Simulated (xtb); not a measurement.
xtb input (GFN1-xTB):

```bash
xtb mol.xyz --gfn 1 --sp --chrg -1 --uhf 1
```
mol.xyz:
```
4

Al    -0.08848961     0.15669812     0.36540634
F     -1.32578174    -0.90602136    -0.15113852
F      0.07325047     1.39829894    -0.80050560
F      1.38034959    -0.71861932     0.42383495
```

Output:

```
-----------------------------------------------------------
     |                   =====================                   |
     |                           x T B                           |
     |                   =====================                   |
     |                         S. Grimme                         |
     |          Mulliken Center for Theoretical Chemistry        |
     |                    University of Bonn                     |
      -----------------------------------------------------------

   xtb is free software: you can redistribute it and/or modify it under
   the terms of the GNU Lesser General Public License as published by
   the Free Software Foundation, either version 3 of the License, or
   (at your option) any later version.

   xtb is distributed in the hope that it will be useful,
   but WITHOUT ANY WARRANTY; without even the implied warranty of
   MERCHANTABILITY or FITNESS FOR A PARTICULAR PURPOSE.  See the
   GNU Lesser General Public License for more details.

   Cite this work as:
   * C. Bannwarth, E. Caldeweyher, S. Ehlert, A. Hansen, P. Pracht,
     J. Seibert, S. Spicher, S. Grimme, WIREs Comput. Mol. Sci., 2020, 11,
     e01493. DOI: 10.1002/wcms.1493

   for GFN2-xTB:
   * C. Bannwarth, S. Ehlert and S. Grimme., J. Chem. Theory Comput., 2019,
     15, 1652-1671. DOI: 10.1021/acs.jctc.8b01176
   for GFN1-xTB:
   * S. Grimme, C. Bannwarth, P. Shushkov, J. Chem. Theory Comput., 2017,
     13, 1989-2009. DOI: 10.1021/acs.jctc.7b00118
   for GFN0-xTB:
   * P. Pracht, E. Caldeweyher, S. Ehlert, S. Grimme, ChemRxiv, 2019, preprint.
     DOI: 10.26434/chemrxiv.8326202.v1
   for GFN-FF:
   * S. Spicher and S. Grimme, Angew. Chem. Int. Ed., 2020, 59, 15665-15673.
     DOI: 10.1002/anie.202004239

   for ALPB and GBSA implicit solvation:
   * S. Ehlert, M. Stahn, S. Spicher, S. Grimme, J. Chem. Theory Comput.,
     2021, 17, 4250-4261. DOI: 10.1021/acs.jctc.1c00471

   for ddCOSMO and CPCM-X implicit solvation:
   * M. Stahn, S. Ehlert, S. Grimme, J. Phys. Chem. A,
     2023, XX, XXXX-XXXX. DOI: 10.1021/acs.jpca.3c04382

   for DFT-D4:
   * E. Caldeweyher, C. Bannwarth and S. Grimme, J. Chem. Phys., 2017,
     147, 034112. DOI: 10.1063/1.4993215
   * E. Caldeweyher, S. Ehlert, A. Hansen, H. Neugebauer, S. Spicher,
     C. Bannwarth and S. Grimme, J. Chem. Phys., 2019, 150, 154122.
     DOI: 10.1063/1.5090222
   * E. Caldeweyher, J.-M. Mewes, S. Ehlert and S. Grimme, Phys. Chem. Chem. Phys.
     2020, 22, 8499-8512. DOI: 10.1039/D0CP00502A

   for sTDA-xTB:
   * S. Grimme and C. Bannwarth, J. Chem. Phys., 2016, 145, 054103.
     DOI: 10.1063/1.4959605

   in the mass-spec context:
   * V. Asgeirsson, C. Bauer and S. Grimme, Chem. Sci., 2017, 8, 4879.
     DOI: 10.1039/c7sc00601b
   * J. Koopman and S. Grimme, ACS Omega 2019, 4, 12, 15120-15133.
     DOI: 10.1021/acsomega.9b02011

   for metadynamics refer to:
   * S. Grimme, J. Chem. Theory Comput., 2019, 155, 2847-2862
     DOI: 10.1021/acs.jctc.9b00143

   for SPH calculations refer to:
   * S. Spicher and S. Grimme, J. Chem. Theory Comput., 2021, 17, 1701-1714
     DOI: 10.1021/acs.jctc.0c01306

   for ONIOM refer to:
   * C. Plett, A. Katbashev, S. Ehlert, S. Grimme, M. Bursch,
     Phys. Chem. Chem. Phys., 2023, 25, 17860-17868. DOI: 10.1039/D3CP02178E

   for DIPRO refer to:
   * J. Kohn, N. Gildemeister, S. Grimme, D. Fazzi, A. Hansen,
     J. Chem. Phys., 2023, just accepted.

   for PTB refer to:
   * S. Grimme, M. Mueller, A. Hansen, J. Chem. Phys., 2023, 158, 124111.
     DOI: 10.1063/5.0137838

   with help from (in alphabetical order)
   P. Atkinson, C. Bannwarth, F. Bohle, G. Brandenburg, E. Caldeweyher
   M. Checinski, S. Dohm, S. Ehlert, S. Ehrlich, I. Gerasimov, C. Hölzer
   A. Katbashev, J. Kohn, J. Koopman, C. Lavigne, S. Lehtola, F. März, M. Müller,
   F. Musil, H. Neugebauer, J. Pisarek, C. Plett, P. Pracht, F. Pultar,
   J. Seibert, P. Shushkov, S. Spicher, M. Stahn, M. Steiner, T. Strunk,
   J. Stückrath, T. Rose, and J. Unsleber

   ID    Z sym.   atoms
    1   13 Al     1
    2    9 F      2-4

           -------------------------------------------------
          |                Calculation Setup                |
           -------------------------------------------------

           -------------------------------------------------
          |                 G F N 1 - x T B                 |
           -------------------------------------------------

        Reference                      10.1021/acs.jctc.7b00118
      * Hamiltonian:
        H0-scaling (s, p, d)           1.850000    2.250000    2.000000
        zeta-weighting                 0.000000
      * Dispersion:
        s8                             2.400000
        a1                             0.630000
        a2                             5.000000
        s9                             0.000000
      * Repulsion:
        kExp                           1.500000
        rExp                           1.000000
      * Coulomb:
        alpha                          2.000000
        third order                    atomic
        anisotropic                    false
      * Halogen bond correction:
        rad-scale                      1.300000
        damping                        0.440000

          ...................................................
          :                      SETUP                      :
          :.................................................:
          :  # basis functions                  22          :
          :  # atomic orbitals                  21          :
          :  # shells                            9          :
          :  # electrons                        25          :
          :  # halogen bonds                     0          :
          :  max. iterations                   250          :
          :  Hamiltonian                  GFN1-xTB          :
          :  restarted?                      false          :
          :  GBSA solvation                  false          :
          :  PC potential                    false          :
          :  electronic temp.          300.0000000     K    :
          :  accuracy                    1.0000000          :
          :  -> integral cutoff          0.2500000E+02      :
          :  -> integral neglect         0.1000000E-07      :
          :  -> SCF convergence          0.1000000E-05 Eh   :
          :  -> wf. convergence          0.2000000E-04 e    :
          :  Broyden damping             0.4000000          :
          :  net charge                         -1          :
          :  unpaired electrons                  1          :
          ...................................................

 iter      E             dE          RMSdq      gap      omega  full diag
   1    -17.1513377 -0.171513E+02  0.508E+00    8.74       0.0  T
   2    -17.1572090 -0.587136E-02  0.317E+00    8.93       1.0  T
   3    -17.1572092 -0.137554E-06  0.352E-01    8.95       1.0  T
   4    -17.1572288 -0.196525E-04  0.630E-03    8.94       7.9  T
   5    -17.1572289 -0.122745E-06  0.240E-04    8.94     208.5  T
   6    -17.1572289  0.580123E-10  0.220E-04    8.94     227.2  T
   7    -17.1572289 -0.135643E-09  0.821E-08    8.94  100000.0  T
   8    -17.1572289 -0.710543E-14  0.573E-08    8.94  100000.0  T

   *** convergence criteria satisfied after 8 iterations ***

         #    Occupation            Energy/Eh            Energy/eV
      -------------------------------------------------------------
         1        2.0000           -0.5712377             -15.5442
       ...           ...                  ...                  ...
         7        2.0000           -0.2845036              -7.7417
         8        2.0000           -0.2716090              -7.3909
         9        2.0000           -0.2716090              -7.3909
        10        2.0000           -0.2622780              -7.1369
        11        2.0000           -0.2613462              -7.1116
        12        2.0000           -0.2613462              -7.1116
        13        1.0000           -0.1317145              -3.5841 (HOMO)
        14                          0.1967516               5.3539 (LUMO)
        15                          0.1967516               5.3539
        16                          0.2196433               5.9768
        17                          0.2516227               6.8470
        18                          0.2516227               6.8470
       ...                                ...                  ...
        21                          0.6352086              17.2849
      -------------------------------------------------------------
                  HL-Gap            0.3284660 Eh            8.9380 eV
             Fermi-level           -0.0820059 Eh           -2.2315 eV

 SCC (total)                   0 d,  0 h,  0 min,  0.006 sec
 SCC setup                      ...        0 min,  0.000 sec (  3.199%)
 Dispersion                     ...        0 min,  0.000 sec (  2.609%)
 classical contributions        ...        0 min,  0.000 sec (  1.024%)
 integral evaluation            ...        0 min,  0.001 sec ( 24.252%)
 iterations                     ...        0 min,  0.002 sec ( 35.310%)
 molecular gradient             ...        0 min,  0.002 sec ( 28.714%)
 printout                       ...        0 min,  0.000 sec (  4.527%)

         :::::::::::::::::::::::::::::::::::::::::::::::::::::
         ::                     SUMMARY                     ::
         :::::::::::::::::::::::::::::::::::::::::::::::::::::
         :: total energy             -17.143067950315 Eh    ::
         :: gradient norm              0.052994482219 Eh/a0 ::
         :: HOMO-LUMO gap              8.938015804064 eV    ::
         ::.................................................::
         :: SCC energy               -17.157228935894 Eh    ::
         :: -> electrostatic           0.209176040527 Eh    ::
         :: repulsion energy           0.014676703381 Eh    ::
         :: dispersion energy         -0.000515717802 Eh    ::
         :: halogen bond corr.         0.000000000000 Eh    ::
         :: add. restraining           0.000000000000 Eh    ::
         :: total charge              -1.000000000000 e     ::
         :::::::::::::::::::::::::::::::::::::::::::::::::::::

           -------------------------------------------------
          |                Property Printout                |
           -------------------------------------------------

    * Orbital Energies and Occupations

         #    Occupation            Energy/Eh            Energy/eV
      -------------------------------------------------------------
         1        2.0000           -0.5712377             -15.5442
         2        2.0000           -0.5712377             -15.5442
         3        2.0000           -0.5503371             -14.9754
         4        2.0000           -0.3040781              -8.2744
         5        2.0000           -0.2862667              -7.7897
         6        2.0000           -0.2862667              -7.7897
         7        2.0000           -0.2845036              -7.7417
         8        2.0000           -0.2716090              -7.3909
         9        2.0000           -0.2716090              -7.3909
        10        2.0000           -0.2622780              -7.1369
        11        2.0000           -0.2613462              -7.1116
        12        2.0000           -0.2613462              -7.1116
        13        1.0000           -0.1317145              -3.5841 (HOMO)
        14                          0.1967516               5.3539 (LUMO)
        15                          0.1967516               5.3539
        16                          0.2196433               5.9768
        17                          0.2516227               6.8470
        18                          0.2516227               6.8470
Note: The following floating-point exceptions are signalling: IEEE_DENORMAL
normal termination of xtb
        19                          0.3274353               8.9100
        20                          0.6352086              17.2849
        21                          0.6352086              17.2849
      -------------------------------------------------------------
                  HL-Gap            0.3284660 Eh            8.9380 eV
             Fermi-level           -0.0820059 Eh           -2.2315 eV

  Mulliken/CM5 charges         n(s)   n(p)   n(d)
     1Al    0.30684  0.26678   1.269  0.946  0.478
     2F    -0.43561 -0.42226   1.795  5.640  0.000
     3F    -0.43561 -0.42226   1.795  5.640  0.000
     4F    -0.43561 -0.42226   1.795  5.640  0.000

Wiberg/Mayer (AO) data.
largest (>0.10) Wiberg bond orders for each atom

 ---------------------------------------------------------------------------
     #   Z sym  total        # sym  WBO       # sym  WBO       # sym  WBO
 ---------------------------------------------------------------------------
     1  13 Al   2.839 --     2 F    0.946     3 F    0.946     4 F    0.946
     2   9 F    1.004 --     1 Al   0.946
     3   9 F    1.004 --     1 Al   0.946
     4   9 F    1.004 --     1 Al   0.946
 ---------------------------------------------------------------------------

Topologies differ in total number of bonds
Writing topology from bond orders to xtbtopo.mol

 dipole moment from electron density (au)
     X       Y       Z
  -0.1830   0.3241   0.7557  total (Debye):    2.141

           -------------------------------------------------
          | TOTAL ENERGY              -17.143067950315 Eh   |
          | GRADIENT NORM               0.052994482219 Eh/α |
          | HOMO-LUMO GAP               8.938015804064 eV   |
           -------------------------------------------------

------------------------------------------------------------------------
------------------------------------------------------------------------
 total:
 SCF:
```
